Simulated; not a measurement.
# CH2Al (sextet): one geometry, many settings

What do other methods and options give for CH2Al (sextet) at this geometry, and how long do they take?

The runs use an electronic-structure code, Gaussian basis; the settings change from run to run.

13 further runs of the same task are left out: 4 that didn't finish, 9 set aside as unsound or not needed.

## (1) What is computed

The geometry is a PBE0/def2-TZVP stationary point (not a proven minimum) of the parent state, kept for this charge and spin.

4 atoms, charge 0, spin multiplicity 6.

Atoms are counted from 1 here; the program's logs count them from 0.

Bond lengths: Al1–C2 1.925 Å, Al1–H3 1.580 Å, Al1–H4 1.580 Å. Angles: C2–Al1–H3 117.7°, C2–Al1–H4 117.7°, H3–Al1–H4 124.6°.

As a file:

```xyz
4

Al    0.0000    0.0000    0.5276
C     0.0000    0.0000   -1.3972
H     0.0000    1.3990    1.2626
H     0.0000   -1.3990    1.2626
```

## (2) NEVPT4(SD)(9,8)/6-31G

File in.yaml:

```yaml
crystal:
  periodic: [false, false, false]
  atoms:
    - {symbol: Al, position_ang: [0.000000, 0.000000, 0.527635]}
    - {symbol: C, position_ang: [0.000000, 0.000000, -1.397228]}
    - {symbol: H, position_ang: [0.000000, 1.398998, 1.262610]}
    - {symbol: H, position_ang: [0.000000, -1.398998, 1.262610]}
basis:
  gaussian: {orbitals: 6-31G}
magnetization: {spin_polarized: false, initial_magnetization: 5}
correlation: {method: fic_nevpt4_sd, electrons: all, active_space: {window: {electrons: 9, orbitals: 8}}}
```

Started as:

```sh
> dft run in.yaml --threads 1 --pin off --events-out ev --progress --plain --max-ram 2393MiB
```

Standard output, cut to the lines that bear on the results:

```text
Functional definition: HF
  name "HF"
  cite "Fock, Z. Phys. 61, 126 (1930) doi:10.1007/BF01340294"
  parent pbe
[...]
329 factors; integrals over basis functions are off by at most 1.5e-4 eV
[...]
mean field -7633.83218436 eV, -280.5381583781 hartree, gradient 2.7e-6 eV, S^2 8.750000; 6 other end points of the search recorded, 0 dependent functions left out
reference -7633.65458270 eV, -280.5316316373 hartree; 13, 8 occupied and 13, 18 virtual orbitals, 329 factors
state -7634.63805895 eV, -280.5677737229 hartree
state -7634.63805895 eV, -280.5677737229 hartree; corrected -7636.38925510 eV, -280.6321289943 hartree
Total energy: -7636.38925510 eV, -280.6321289943 hartree
```

Wall time 1.5 s (1 thread of Intel Xeon Platinum 8488C, shared host).

From the report: 64 determinants; active occupations 2.00, 1.93, 1.01, 1.00, 1.00, 1.00, 0.99, 0.07.

## (3) CCSDT(Q) on UHF/6-31G

in.yaml: that of step 2 with these lines changed.

```diff
@@ -9,3 +9,4 @@
   gaussian: {orbitals: 6-31G}
-magnetization: {spin_polarized: false, initial_magnetization: 5}
-correlation: {method: fic_nevpt4_sd, electrons: all, active_space: {window: {electrons: 9, orbitals: 8}}}
+magnetization: {spin_polarized: true, initial_magnetization: 5}
+correlation: {method: ccsdt_q, electrons: outside_noble_gas}
+accuracy: high
```

Launched as before.

Standard output, cut to the lines that bear on the results:

```text
Functional definition: HF
  name "HF"
  cite "Fock, Z. Phys. 61, 126 (1930) doi:10.1007/BF01340294"
  parent pbe
[...]
609 factors; integrals over basis functions are off by at most 3.4e-9 eV
[...]
mean field -7633.94816308 eV, -280.5424205173 hartree, gradient 6.1e-8 eV, S^2 8.804351; 7 other end points of the search recorded, 0 dependent functions left out
determinant -7633.94816308 eV, -280.5424205173 hartree, with singles and doubles -7636.30670620 eV, -280.6290953782 hartree
[...]
reference -7633.94816308 eV, -280.5424205173 hartree; 7, 2 occupied and 13, 18 virtual orbitals, 609 factors
second order -1.55360682 eV of doubles, -0.00000000 eV of singles
cycle   1  -1.98379840 eV  change   -4.3e-1 eV  update   7.3e-2
[...]
cycle  27  -2.41941604 eV  change  -3.1e-10 eV  update  4.0e-10
perturbative correction -0.00196853 eV, -0.0000723423 hartree
WARN: these amplitudes may be one of several solutions (largest doubles amplitude 0.14, level shift 0.04 eV)
Total energy: -7636.36954766 eV, -280.6314047592 hartree
```

It took 3.2 s on 1 thread of Intel Xeon Platinum 8488C, shared host.

From the report: ⟨S²⟩ of the determinant 8.804 (pure sextet: 8.75); correlation -2.4214 eV; T1 0.021; largest double amplitude 0.14. The report flags that the cluster equations may have other roots.

## (4) BCCD/6-31++G**

in.yaml: that of step 3 with these lines changed.

```diff
@@ -8,5 +8,5 @@
 basis:
-  gaussian: {orbitals: 6-31G}
-magnetization: {spin_polarized: true, initial_magnetization: 5}
-correlation: {method: ccsdt_q, electrons: outside_noble_gas}
-accuracy: high
+  gaussian: {orbitals: "6-31++G**"}
+magnetization: {spin_polarized: false, initial_magnetization: 5}
+hamiltonian: {xc: {name: PBE}}
+correlation: {method: bccd, electrons: outside_noble_gas}
```

The command is unchanged.

Standard output, cut to the lines that bear on the results:

```text
Functional definition: PBE
  name "PBE"
  cite "Perdew, Burke & Ernzerhof, Phys. Rev. Lett. 77, 3865 (1996) doi:10.1103/PhysRevLett.77.3865"
  parent pbe
[...]
462 factors; integrals over basis functions are off by at most 1.1e-3 eV
[...]
mean field -7649.29678512 eV, -281.1064719736 hartree, gradient 6.3e-7 eV, S^2 8.750000; 7 other end points of the search recorded, 0 dependent functions left out
[...]
6 core orbitals not correlated: weight in the atoms' cores, before any rotation towards them, 1.000 or more for the frozen orbitals, at most 0.000 for the correlated occupied ones
reference -7634.33444697 eV, -280.5566161884 hartree; 7, 2 occupied and 41, 46 virtual orbitals, 462 factors
second order -3.47396674 eV of doubles, -0.31241523 eV of singles
cycle   1  -4.13138236 eV  change   -7.8e-1 eV  update   7.2e-2
[...]
cycle  13  -4.53500456 eV  change   -1.1e-6 eV  update   1.4e-6
WARN: these amplitudes may be one of several solutions (largest doubles amplitude 0.09, level shift 3.64 eV)
Total energy: -7638.86945152 eV, -280.7232745318 hartree
```

It took 8.5 s on 1 thread of Intel Xeon Platinum 8488C, shared host.

From the report: correlation -4.5350 eV; largest double amplitude 0.09. The report flags that the cluster equations may have other roots.

## (5) CCSD on UHF/6-31G

File in.yaml:

```yaml
crystal:
  periodic: [false, false, false]
  atoms:
    - {symbol: Al, position_ang: [0.000000, 0.000000, 0.527635]}
    - {symbol: C, position_ang: [0.000000, 0.000000, -1.397228]}
    - {symbol: H, position_ang: [0.000000, 1.398998, 1.262610]}
    - {symbol: H, position_ang: [0.000000, -1.398998, 1.262610]}
basis:
  gaussian: {orbitals: 6-31G}
magnetization: {spin_polarized: true, initial_magnetization: 5}
correlation: {method: ccsd, electrons: all}
accuracy: high
output: {forces: true}
```

The command is unchanged.

Standard output:

```text
Functional definition: HF
  name "HF"
  cite "Fock, Z. Phys. 61, 126 (1930) doi:10.1007/BF01340294"
  parent pbe
  exchange = exact_x
  correlation = 0
609 factors; integrals over basis functions are off by at most 3.4e-9 eV
mean field evaluation 1: about -7632.5983 eV, gradient 9.5e0 eV
mean field evaluation 2: about -7632.6088 eV, gradient 9.5e0 eV
mean field evaluation 4: about -7633.8768 eV, gradient 1.6e0 eV
mean field evaluation 8: about -7633.9482 eV, gradient 1.1e-3 eV
mean field evaluation 16: about -7633.8630 eV, gradient 1.6e0 eV
mean field evaluation 32: about -7633.0400 eV, gradient 3.7e0 eV
mean field evaluation 64: about -7631.9646 eV, gradient 1.3e-3 eV
mean field evaluation 96: about -7631.7255 eV, gradient 1.8e0 eV
mean field evaluation 128: about -7631.9592 eV, gradient 3.5e-2 eV
mean field -7633.94816308 eV, -280.5424205173 hartree, gradient 6.1e-8 eV, S^2 8.804351; 7 other end points of the search recorded, 0 dependent functions left out
determinant -7633.94816308 eV, -280.5424205173 hartree, with singles and doubles -7636.42205398 eV, -280.6333343312 hartree
determinant -7632.31913041 eV, -280.4825546709 hartree, with singles and doubles -7635.08613755 eV, -280.5842403077 hartree
determinant -7631.96459020 eV, -280.4695255585 hartree, with singles and doubles -7634.58237278 eV, -280.5657272938 hartree
determinant -7630.89000903 eV, -280.4300354287 hartree, with singles and doubles -7633.50934469 eV, -280.5262942390 hartree
reference -7633.94816308 eV, -280.5424205173 hartree; 13, 8 occupied and 13, 18 virtual orbitals, 609 factors
second order -1.67546541 eV of doubles, -0.00000000 eV of singles
cycle   1  -2.10063174 eV  change   -4.3e-1 eV  update   7.2e-2
cycle   2  -2.41563849 eV  change   -3.2e-1 eV  update   4.0e-2
cycle   3  -2.45763304 eV  change   -4.2e-2 eV  update   1.5e-2
cycle   4  -2.47217455 eV  change   -1.5e-2 eV  update   4.9e-3
cycle   5  -2.47389099 eV  change   -1.7e-3 eV  update   1.8e-3
cycle   6  -2.47368349 eV  change    2.1e-4 eV  update   7.2e-4
cycle   7  -2.47424328 eV  change   -5.6e-4 eV  update   2.2e-4
cycle   8  -2.47419616 eV  change    4.7e-5 eV  update   7.6e-5
cycle   9  -2.47413448 eV  change    6.2e-5 eV  update   2.8e-5
cycle  10  -2.47415949 eV  change   -2.5e-5 eV  update   1.2e-5
cycle  11  -2.47416256 eV  change   -3.1e-6 eV  update   5.9e-6
cycle  12  -2.47416099 eV  change    1.6e-6 eV  update   3.0e-6
cycle  13  -2.47415872 eV  change    2.3e-6 eV  update   1.2e-6
cycle  14  -2.47415962 eV  change   -9.0e-7 eV  update   5.2e-7
cycle  15  -2.47415966 eV  change   -3.9e-8 eV  update   1.7e-7
cycle  16  -2.47415957 eV  change    9.0e-8 eV  update   7.3e-8
cycle  17  -2.47415951 eV  change    6.0e-8 eV  update   3.6e-8
cycle  18  -2.47415955 eV  change   -3.9e-8 eV  update   2.9e-8
cycle  19  -2.47415950 eV  change    5.3e-8 eV  update   8.4e-8
cycle  20  -2.47415945 eV  change    4.4e-8 eV  update   3.9e-8
cycle  21  -2.47415945 eV  change    4.8e-9 eV  update   1.5e-8
cycle  22  -2.47415946 eV  change   -6.4e-9 eV  update   5.6e-9
cycle  23  -2.47415946 eV  change   -3.7e-9 eV  update   1.9e-9
cycle  24  -2.47415946 eV  change   -1.0e-9 eV  update  7.6e-10
WARN: these amplitudes may be one of several solutions (largest doubles amplitude 0.14, level shift 0.04 eV)
the calculation of the forces begins
Total energy: -7636.42232254 eV, -280.6333442004 hartree
Atom 0 at     0.000000     0.000000     0.527635 Å, force     0.000000    -0.000000    -1.186376 eV/Å
Atom 1 at     0.000000     0.000000    -1.397228 Å, force    -0.000000     0.000000    -1.885898 eV/Å
Atom 2 at     0.000000     1.398998     1.262610 Å, force    -0.000000     1.199353     1.536137 eV/Å
Atom 3 at     0.000000    -1.398998     1.262610 Å, force    -0.000000    -1.199353     1.536137 eV/Å
Dipole moment:    -0.000000     0.000000     0.466198 e Å
```

Wall time 3.3 s (1 thread of Intel Xeon Platinum 8488C, shared host).

From the report: ⟨S²⟩ of the determinant 8.804 (pure sextet: 8.75); correlation -2.4742 eV; T1 0.014; largest double amplitude 0.14. The report flags that the cluster equations may have other roots.

## (6) MRCISD+Q(7,8)/STO-3G

in.yaml: that of step 5 with these lines changed.

```diff
@@ -8,6 +8,5 @@
 basis:
-  gaussian: {orbitals: 6-31G}
-magnetization: {spin_polarized: true, initial_magnetization: 5}
-correlation: {method: ccsd, electrons: all}
+  gaussian: {orbitals: STO-3G, fitting: {mean_field: def2-universal-jkfit}}
+magnetization: {spin_polarized: false, initial_magnetization: 5}
+correlation: {method: fic_mrcisd_q, electrons: outside_noble_gas, active_space: {window: {electrons: 7, orbitals: 8}}}
 accuracy: high
-output: {forces: true}
```

The command is unchanged.

Standard output, cut to the lines that bear on the results:

```text
Functional definition: HF
  name "HF"
  cite "Fock, Z. Phys. 61, 126 (1930) doi:10.1007/BF01340294"
  parent pbe
[...]
239 factors; integrals over basis functions are off by at most 7.0e-3 eV
[...]
mean field -7540.01130321 eV, -277.0903045899 hartree, gradient 9.7e-9 eV, S^2 8.750000; 12 other end points of the search recorded, 0 dependent functions left out
[...]
contracted CI cycle   9: correlation -0.58098683 eV, -0.0213508722 hartree, residual 3.24e-4 eV
contracted CI cycle  10: correlation -0.58098683 eV, -0.0213508723 hartree, residual 6.83e-5 eV
contracted CI cycle  11: correlation -0.58098683 eV, -0.0213508723 hartree, residual 1.36e-5 eV
contracted CI cycle  12: correlation -0.58098683 eV, -0.0213508723 hartree, residual 3.05e-6 eV
state -7541.08993572 eV, -277.1299436032 hartree; corrected -7541.68554655 eV, -277.1518318977 hartree
Total energy: -7541.68554655 eV, -277.1518318977 hartree
```

Wall time 1.4 s (1 thread of Intel Xeon Platinum 8488C, shared host).

From the report: 60 determinants; active occupations 1.92, 1.01, 1.00, 1.00, 1.00, 1.00, 0.07, 0.01.

[end of part 1 of 3]
